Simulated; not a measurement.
**NO+ (singlet): one geometry, many settings**

What do other methods and options give for NO+ (singlet) at this geometry, and how long do they take?

Computed with an electronic-structure code, Gaussian basis. Level: the settings change from run to run.

8 further runs of the same task are left out: 3 that didn't finish, 5 set aside as unsound or not needed.

**1. The geometry**

The geometry is a PBE0/def2-TZVP stationary point (not a proven minimum).

2 atoms, charge 1, spin multiplicity 1.

Atoms are counted from 1 here; the program's logs count them from 0.

Bond lengths: N1–O2 1.054 Å.

Geometry (Å):

```xyz
2

N     0.0000    0.0000    0.0000
O     0.0000    0.0000    1.0537
```

**2. HF/pcseg-2**

Input file in.yaml:

```yaml
crystal:
  periodic: [false, false, false]
  atoms:
    - {symbol: N, position_ang: [0.000000, 0.000000, 0.000000]}
    - {symbol: O, position_ang: [0.000000, 0.000000, 1.053700]}
basis:
  gaussian: {orbitals: pcseg-2, point_charges: [{charge: 0.50, position_ang: [4.247, 0.583, -0.653]}]}
total_charge: 1
magnetization: {spin_polarized: false}
hamiltonian: {xc: hf}
output: {orbitals: {seedname: orbitals}}
```

Run with:

```sh
$ dft run in.yaml --threads 1 --pin off --events-out ev --progress --plain --max-ram 2393MiB
```

The log of the run:

```text
Functional definition: HF
  name "HF"
  cite "Fock, Z. Phys. 61, 126 (1930) doi:10.1007/BF01340294"
  parent pbe
  exchange = exact_x
  correlation = 0
382 factors; their error is unknown
mean field evaluation 1: about -3505.8121 eV, gradient 3.4e1 eV
mean field evaluation 2: about -3505.9831 eV, gradient 3.3e1 eV
mean field evaluation 4: about -3507.5601 eV, gradient 4.2e-1 eV
mean field evaluation 8: about -3507.6964 eV, gradient 6.4e-2 eV
mean field -3507.69639752 eV, -128.9054650067 hartree, gradient 1.9e-5 eV, S^2 0.000000; 0 other end points of the search recorded, 0 dependent functions left out
reference -3507.69639752 eV, -128.9054650067 hartree; 7, 7 occupied and 53, 53 virtual orbitals, 382 factors
Total energy: -3507.69639752 eV, -128.9054650067 hartree
```

Run time: 1.9 s. Hardware: 1 thread of Intel Xeon at 2.50GHz, shared host.

**3. HF/STO-3G**

Input file in.yaml:

```yaml
crystal:
  periodic: [false, false, false]
  atoms:
    - {symbol: N, position_ang: [0.000000, 0.000000, 0.000000]}
    - {symbol: O, position_ang: [0.000000, 0.000000, 1.053700]}
basis:
  gaussian: {orbitals: STO-3G}
total_charge: 1
magnetization: {spin_polarized: true, initial_magnetization: 0}
hamiltonian: {xc: hf, pseudopotentials: {relativity: scalar}}
output: {orbitals: {seedname: orbitals}}
```

The command is unchanged.

The log of the run:

```text
Functional definition: HF
  name "HF"
  cite "Fock, Z. Phys. 61, 126 (1930) doi:10.1007/BF01340294"
  parent pbe
  exchange = exact_x
  correlation = 0
137 factors; integrals over basis functions are off by at most 1.5e-5 eV
mean field evaluation 1: about -3461.5434 eV, gradient 1.4e1 eV
mean field evaluation 2: about -3461.5524 eV, gradient 1.4e1 eV
mean field evaluation 4: about -3462.4164 eV, gradient 4.9e-1 eV
mean field evaluation 8: about -3462.4170 eV, gradient 9.3e-7 eV
mean field evaluation 16: about -3462.4065 eV, gradient 3.8e-1 eV
mean field -3462.41696440 eV, -127.2414765310 hartree, gradient 1.3e-5 eV, S^2 0.000000; 0 other end points of the search recorded, 0 dependent functions left out
reference -3462.41696440 eV, -127.2414765310 hartree; 7, 7 occupied and 3, 3 virtual orbitals, 137 factors
Total energy: -3462.41696440 eV, -127.2414765310 hartree
Relativity: scalar
```

Run time: 1.2 s. Hardware: 1 thread of Intel Xeon at 2.50GHz, shared host.

From the report: ⟨S²⟩ of the determinant 0.000 (pure singlet: 0.00).

**4. CASCI(4,3)/cc-pVDZ**

Input file in.yaml:

```yaml
crystal:
  periodic: [false, false, false]
  atoms:
    - {symbol: N, position_ang: [0.000000, 0.000000, 0.000000]}
    - {symbol: O, position_ang: [0.000000, 0.000000, 1.053700]}
basis:
  gaussian: {orbitals: cc-pVDZ}
total_charge: 1
correlation: {active_space: {window: {electrons: 4, orbitals: 3}, fixed_orbitals: true}}
output: {forces: true}
```

Same command.

The log of the run, cut to the lines that bear on the results:

```text
Functional definition: HF
  name "HF"
  cite "Fock, Z. Phys. 61, 126 (1930) doi:10.1007/BF01340294"
  parent pbe
[...]
267 factors; integrals over basis functions are off by at most 6.6e-4 eV
[...]
mean field -3508.33044574 eV, -128.9287658493 hartree, gradient 2.3e-6 eV, S^2 0.000000; 0 other end points of the search recorded, 0 dependent functions left out
reference -3508.33044574 eV, -128.9287658493 hartree; 7, 7 occupied and 21, 21 virtual orbitals, 267 factors
state -3509.07874909 eV, -128.9562654899 hartree
[...]
WARN: the results are in doubt because the space or a class takes a part of the degenerate orbitals at -31.5483 eV
Total energy: -3509.07874909 eV, -128.9562654899 hartree
Atom 0 at     0.000000     0.000000     0.000000 Å, force     0.000000     0.000000     2.244083 eV/Å
Atom 1 at     0.000000     0.000000     1.053700 Å, force    -0.000000    -0.000000    -2.244083 eV/Å
Dipole moment:     0.000000     0.000000    -0.120472 e Å
In doubt: the space or a class takes a part of the degenerate orbitals at -31.5483 eV
```

It took 2.4 s on 1 thread of Intel Xeon at 2.50GHz, shared host.

From the report: 5 determinants; active occupations 1.99, 1.95, 0.05. The program marks this result as in doubt; its last lines say why.

**5. MP2 on UHF/6-31++G****

Input file in.yaml:

```yaml
crystal:
  periodic: [false, false, false]
  atoms:
    - {symbol: N, position_ang: [0.000000, 0.000000, 0.000000]}
    - {symbol: O, position_ang: [0.000000, 0.000000, 1.053700]}
basis:
  gaussian: {orbitals: "6-31++G**"}
total_charge: 1
magnetization: {spin_polarized: true, initial_magnetization: 0}
correlation: {method: mp2, electrons: all}
output: {forces: true}
```

Same command.

The log of the run, cut to the lines that bear on the results:

```text
Functional definition: HF
  name "HF"
  cite "Fock, Z. Phys. 61, 126 (1930) doi:10.1007/BF01340294"
  parent pbe
[...]
341 factors; integrals over basis functions are off by at most 5.4e-4 eV
[...]
mean field -3507.86797836 eV, -128.9117704865 hartree, gradient 9.4e-7 eV, S^2 0.000000; 2 other end points of the search recorded, 0 dependent functions left out
reference -3507.86797836 eV, -128.9117704865 hartree; 7, 7 occupied and 31, 31 virtual orbitals, 341 factors
second order -9.11747070 eV of doubles, -0.00000000 eV of singles
[...]
Total energy: -3516.98544906 eV, -129.2468313548 hartree
Atom 0 at     0.000000     0.000000     0.000000 Å, force     0.000000    -0.000000    -7.541718 eV/Å
Atom 1 at     0.000000     0.000000     1.053700 Å, force    -0.000000     0.000000     7.541718 eV/Å
Dipole moment:    -0.000000    -0.000000    -0.040033 e Å
```

It took 3.3 s on 1 thread of Intel Xeon at 2.50GHz, shared host.

From the report: ⟨S²⟩ of the determinant 0.000 (pure singlet: 0.00).

**6. NEVPT2(2,7)/cc-pVDZ**

Input file in.yaml:

```yaml
crystal:
  periodic: [false, false, false]
  atoms:
    - {symbol: N, position_ang: [0.000000, 0.000000, 0.000000]}
    - {symbol: O, position_ang: [0.000000, 0.000000, 1.053700]}
basis:
  gaussian: {orbitals: cc-pVDZ}
total_charge: 1
correlation: {method: sc_nevpt2, electrons: valence, active_space: {window: {electrons: 2, orbitals: 7}, states: [{multiplicity: 1, weights: [1, 1, 1, 1]}, {multiplicity: 3, weights: [1]}], root: 0}}
scf: {lower_state_search: off}
```

The command is unchanged.

The log of the run, cut to the lines that bear on the results:

```text
Functional definition: HF
  name "HF"
  cite "Fock, Z. Phys. 61, 126 (1930) doi:10.1007/BF01340294"
  parent pbe
[...]
459 factors; integrals over basis functions are off by at most 2.0e-7 eV
[...]
mean field -3508.33049114 eV, -128.9287675174 hartree, gradient 2.3e-6 eV, S^2 0.000000; 0 other end points of the search recorded, 0 dependent functions left out
reference -3508.33049114 eV, -128.9287675174 hartree; 7, 7 occupied and 21, 21 virtual orbitals, 459 factors
state -3508.65984041 eV, -128.9408708800 hartree
state -3497.97653680 eV, -128.5482667139 hartree
state -3497.93719025 eV, -128.5468207549 hartree
state -3487.54397782 eV, -128.1648772426 hartree
state -3508.65984041 eV, -128.9408708800 hartree; corrected -3517.05913887 eV, -129.2495394050 hartree
state -3497.97653680 eV, -128.5482667139 hartree; corrected -3506.19781937 eV, -128.8503932755 hartree
state -3497.93719025 eV, -128.5468207549 hartree; corrected -3506.20245021 eV, -128.8505634559 hartree
state -3487.54397782 eV, -128.1648772426 hartree; corrected -3495.52468257 eV, -128.4581627328 hartree
state -3500.63739241 eV, -128.6460513539 hartree
state -3500.63739241 eV, -128.6460513539 hartree; corrected -3508.53246999 eV, -128.9361901036 hartree
Total energy: -3517.05913887 eV, -129.2495394050 hartree
Checks for a lower state left out: stability, starts, cluster_reference, orbital_swaps, neighbouring_geometries, increment
```

It took 9.1 s on 1 thread of Intel Xeon at 2.50GHz, shared host.

From the report: 25 determinants; active occupations (of the averaged states) 0.99, 0.62, 0.37, 0.00, 0.00, 0.00, 0.00.

**7. CCSD on UHF/x2c-TZVPPall**

Input file in.yaml:

```yaml
crystal:
  periodic: [false, false, false]
  atoms:
    - {symbol: N, position_ang: [0.000000, 0.000000, 0.000000]}
    - {symbol: O, position_ang: [0.000000, 0.000000, 1.053700]}
basis:
  gaussian: {orbitals: x2c-TZVPPall}
total_charge: 1
magnetization: {spin_polarized: true, initial_magnetization: 0}
correlation: {method: ccsd, electrons: outside_noble_gas, diis_vectors: 4}
```

Launched as before.

The log of the run, cut to the lines that bear on the results:

```text
Functional definition: HF
  name "HF"
  cite "Fock, Z. Phys. 61, 126 (1930) doi:10.1007/BF01340294"
  parent pbe
[...]
406 factors; integrals over basis functions are off by at most 1.3e-3 eV
[...]
mean field -3511.76233215 eV, -129.0548853485 hartree, gradient 1.9e-6 eV, S^2 0.000000; 2 other end points of the search recorded, 0 dependent functions left out
2 core orbitals not correlated: weight in the atoms' cores, before any rotation towards them, 1.000 or more for the frozen orbitals, at most 0.000 for the correlated occupied ones
reference -3511.76233215 eV, -129.0548853485 hartree; 5, 5 occupied and 55, 55 virtual orbitals, 406 factors
second order -10.88857501 eV of doubles, -0.00000000 eV of singles
cycle   1  -10.22193341 eV  change    6.7e-1 eV  update   9.8e-2
[...]
cycle  10  -10.74562309 eV  change   -4.5e-6 eV  update   1.4e-6
Total energy: -3522.50795524 eV, -129.4497797133 hartree
Relativity: scalar
```

Run time: 15 s. Hardware: 1 thread of Intel Xeon at 2.50GHz, shared host.

From the report: ⟨S²⟩ of the determinant 0.000 (pure singlet: 0.00); correlation -10.7456 eV; T1 0.017; largest double amplitude 0.10.

**8. NEVPT2(10,7)/6-31++G****

Input file in.yaml:

```yaml
crystal:
  periodic: [false, false, false]
  atoms:
    - {symbol: N, position_ang: [0.000000, 0.000000, 0.000000]}
    - {symbol: O, position_ang: [0.000000, 0.000000, 1.053700]}
basis:
  gaussian: {orbitals: "6-31++G**"}
total_charge: 1
correlation: {method: sc_nevpt2, electrons: outside_noble_gas, active_space: {window: {electrons: 10, orbitals: 7}, states: [{multiplicity: 1, weights: [1, 0.5]}]}}
scf: {lower_state_search: light}
output: {forces: true}
```

Same command.

The log of the run, cut to the lines that bear on the results:

```text
Functional definition: HF
  name "HF"
  cite "Fock, Z. Phys. 61, 126 (1930) doi:10.1007/BF01340294"
  parent pbe
[...]
563 factors; integrals over basis functions are off by at most 1.2e-7 eV
[...]
mean field -3507.86804742 eV, -128.9117730244 hartree, gradient 8.2e-7 eV, S^2 0.000000; 0 other end points of the search recorded, 0 dependent functions left out
reference -3507.86804742 eV, -128.9117730244 hartree; 7, 7 occupied and 31, 31 virtual orbitals, 563 factors
state -3510.96632790 eV, -129.0256327320 hartree
state -3500.39832325 eV, -128.6372657241 hartree
state -3510.96632790 eV, -129.0256327320 hartree; corrected -3516.18538444 eV, -129.2174295221 hartree
state -3500.39832325 eV, -128.6372657241 hartree; corrected -3505.69337053 eV, -128.8318551228 hartree
[...]
Total energy: -3512.68804647 eV, -129.0889047224 hartree
Atom 0 at     0.000000     0.000000     0.000000 Å, force    -0.000000     0.000000   -10.816771 eV/Å
Atom 1 at     0.000000     0.000000     1.053700 Å, force     0.000000    -0.000000    10.816771 eV/Å
Dipole moment:    -0.000000    -0.000000    -0.099209 e Å
```

Run time: 18 s. Hardware: 1 thread of Intel Xeon at 2.50GHz, shared host.

From the report: 113 determinants; active occupations (of the averaged states) 2.00, 1.97, 1.94, 1.93, 1.68, 0.40, 0.08.

**9. CCSD on RHF/cc-pVDZ**

Input file in.yaml:

```yaml
crystal:
  periodic: [false, false, false]
  atoms:
    - {symbol: N, position_ang: [0.000000, 0.000000, 0.000000]}
    - {symbol: O, position_ang: [0.000000, 0.000000, 1.053700]}
basis:
  gaussian: {orbitals: cc-pVDZ, fitting: {mean_field: def2-universal-jkfit}}
total_charge: 1
magnetization: {spin_polarized: false}
correlation: {method: ccsd, electrons: valence}
```

Launched as before.

The log of the run, cut to the lines that bear on the results:

```text
Functional definition: HF
  name "HF"
  cite "Fock, Z. Phys. 61, 126 (1930) doi:10.1007/BF01340294"
  parent pbe
[...]
154 factors; integrals over basis functions are off by at most 8.9e-2 eV
[...]
mean field -3508.32649587 eV, -128.9286206941 hartree, gradient 1.7e-6 eV, S^2 0.000000; 0 other end points of the search recorded, 0 dependent functions left out
2 core orbitals not correlated: weight in the atoms' cores, before any rotation towards them, 1.000 or more for the frozen orbitals, at most 0.000 for the correlated occupied ones
reference -3508.32649587 eV, -128.9286206941 hartree; 5, 5 occupied and 21, 21 virtual orbitals, 154 factors
second order -9.07890140 eV of doubles, -0.00000000 eV of singles
cycle   1  -8.56475263 eV  change    5.1e-1 eV  update   9.5e-2
[...]
cycle   8  -9.03989851 eV  change   -4.0e-6 eV  update   6.5e-6
Total energy: -3517.36639438 eV, -129.2608308368 hartree
```

Run time: 1.5 s. Hardware: 1 thread of Intel Xeon at 2.50GHz, shared host.

From the report: correlation -9.0399 eV; T1 0.017; largest double amplitude 0.10.

**10. CCSDT(Q) on UHF/def2-SVP**

Input file in.yaml:

```yaml
crystal:
  periodic: [false, false, false]
  atoms:
    - {symbol: N, position_ang: [0.000000, 0.000000, 0.000000]}
    - {symbol: O, position_ang: [0.000000, 0.000000, 1.053700]}
basis:
  gaussian: {orbitals: def2-SVP}
total_charge: 1
magnetization: {spin_polarized: true, initial_magnetization: 0}
correlation: {method: ccsdt_q, electrons: outside_noble_gas}
scf: {lower_state_search: light}
```

Same command.

The log of the run, cut to the lines that bear on the results:

```text
Functional definition: HF
  name "HF"
  cite "Fock, Z. Phys. 61, 126 (1930) doi:10.1007/BF01340294"
  parent pbe
[...]
465 factors; integrals over basis functions are off by at most 9.9e-8 eV
[...]
mean field -3504.90050970 eV, -128.8027180246 hartree, gradient 2.7e-6 eV, S^2 0.000000; 2 other end points of the search recorded, 0 dependent functions left out
2 core orbitals not correlated: weight in the atoms' cores, before any rotation towards them, 1.000 or more for the frozen orbitals, at most 0.000 for the correlated occupied ones
reference -3504.90050970 eV, -128.8027180246 hartree; 5, 5 occupied and 21, 21 virtual orbitals, 465 factors
second order -9.09774868 eV of doubles, -0.00000000 eV of singles
cycle   1  -8.57102477 eV  change    5.3e-1 eV  update   1.1e-1
[...]
cycle  13  -9.40868454 eV  change    2.9e-7 eV  update   1.7e-7
perturbative correction -0.05117893 eV, -0.0018807910 hartree
Total energy: -3514.36037317 eV, -129.1503615949 hartree
```

Run time: 37 s. Hardware: 1 thread of Intel Xeon at 2.50GHz, shared host.

From the report: ⟨S²⟩ of the determinant 0.000 (pure singlet: 0.00); correlation -9.4599 eV; T1 0.015; largest double amplitude 0.11.

**11. The runs in one table**

Where basis and cores are those of an earlier RCCSDTQ/cc-pVDZ run (-3517.7602 eV), and the state is the same kind, the miss against it is given. † marks a result that the program doubts.

```
                                          level         correlated  functions  energy (eV)  from RCCSDTQ (meV)   time
             HF/pcseg-2 (beside a point charge)                            60   -3507.6964                      1.9 s
                     HF/STO-3G (relativity set)                            10   -3462.4170                      1.2 s
                           CASCI(4,3)/cc-pVDZ †                            28   -3509.0787              8681.4  2.4 s
                           MP2 on UHF/6-31++G**                all         38   -3516.9854                      3.3 s
NEVPT2(2,7)/cc-pVDZ (lowest root of an average)            valence         28   -3517.0591                      9.1 s
                       CCSD on UHF/x2c-TZVPPall  outside noble gas         62   -3522.5080                       15 s
NEVPT2(10,7)/6-31++G** (mean of several states)  outside noble gas         38   -3512.6880                       18 s
                            CCSD on RHF/cc-pVDZ            valence         28   -3517.3664               393.8  1.5 s
                       CCSDT(Q) on UHF/def2-SVP  outside noble gas         28   -3514.3604                       37 s
```

**12. Summary of results**

| quantity | value |
| --- | --- |
| runs | 9 |
| quickest | HF/STO-3G (relativity set), 1.2 s |
| slowest | CCSDT(Q) on UHF/def2-SVP, 37 s |

Total energies in different bases, with other cores or another treatment of relativity can't be set against each other. CCSDT(Q) on UHF/def2-SVP took 31 times as long as HF/STO-3G (relativity set); the jobs differ in more than the method. Hartree-Fock, CASSCF and CASCI lack dynamic correlation by design.
